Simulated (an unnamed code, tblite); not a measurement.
Band gap of zinc-blende CuCl: levels of theory against measurement

Reference value: 3.39 eV (measured, 2 K, zero-point motion not removed; as tabulated in arXiv:1206.3780).

```json
[
 {"level (code)": "IPEA1-xTB (tblite)", "value (eV)": "3.89", "cell (Å³/atom)": "22.09"},
 {"level (code)": "LDA (unnamed code)", "value (eV)": "0.39 (direct)", "cell (Å³/atom)": "19.84"},
 {"level (code)": "BLYP (unnamed code)", "value (eV)": "0.63 (direct)", "cell (Å³/atom)": "19.84"},
 {"level (code)": "PBE (unnamed code)", "value (eV)": "___", "cell (Å³/atom)": "19.84"},
 {"level (code)": "PBE-D3(BJ) (unnamed code)", "value (eV)": "0.62 (direct)", "cell (Å³/atom)": "18.99"},
 {"level (code)": "rVV10 (unnamed code)", "value (eV)": "___", "cell (Å³/atom)": "19.98"},
 {"level (code)": "B3LYP (VWN-RPA form) (unnamed code)", "value (eV)": "___", "cell (Å³/atom)": "19.84"},
 {"level (code)": "dielectric-dependent PBE hybrid (unnamed code)", "value (eV)": "2.46 (direct)", "cell (Å³/atom)": "19.84"},
 {"level (code)": "Hartree–Fock (unnamed code)", "value (eV)": "11.06 (direct)", "cell (Å³/atom)": "19.84"}
]
```

What belongs in the gaps?


- PBE (unnamed code), value (eV): 0.54 (direct)
- rVV10 (unnamed code), value (eV): 0.32 (direct)
- B3LYP (VWN-RPA form) (unnamed code), value (eV): 2.66 (direct)

Differences against the reference: IPEA1-xTB +0.50 eV, LDA -3.00 eV, BLYP -2.76 eV, PBE -2.85 eV, PBE-D3(BJ) -2.77 eV, rVV10 -3.07 eV, B3LYP (VWN-RPA form) -0.73 eV, dielectric-dependent PBE hybrid -0.93 eV, Hartree–Fock +7.67 eV.

Leaving aside IPEA1-xTB (doubt noted below): Of the ranked levels B3LYP (VWN-RPA form) (-0.73 eV) comes nearest. Among them Hartree–Fock (+7.67 eV) misses by most.

Density-functional gaps are differences of (generalised) Kohn–Sham levels of a static lattice; semilocal ones lie below quasiparticle gaps as a rule. Measured gaps hold zero-point and thermal shifts unless a correction is named.  The dielectric-dependent PBE hybrid took an exact-exchange fraction of 0.190 (1/ε∞ as computed). IPEA1-xTB: the gap is read on the k mesh or supercell of the run alone and can be too large. IPEA1-xTB: this parameter set was refitted to ionisation energies, not structures. Values are at the measured cell; IPEA1-xTB at the level's own relaxed cell; PBE-D3(BJ) at the level's own equilibrium cell; rVV10 at the level's own equilibrium cell. Cutoffs and k meshes differ between the levels. The unnamed code's density-functional and Hartree–Fock values are scalar-relativistic unless marked +SOC, with PAW data made under PBE.

Differences are worked out from the printed values.
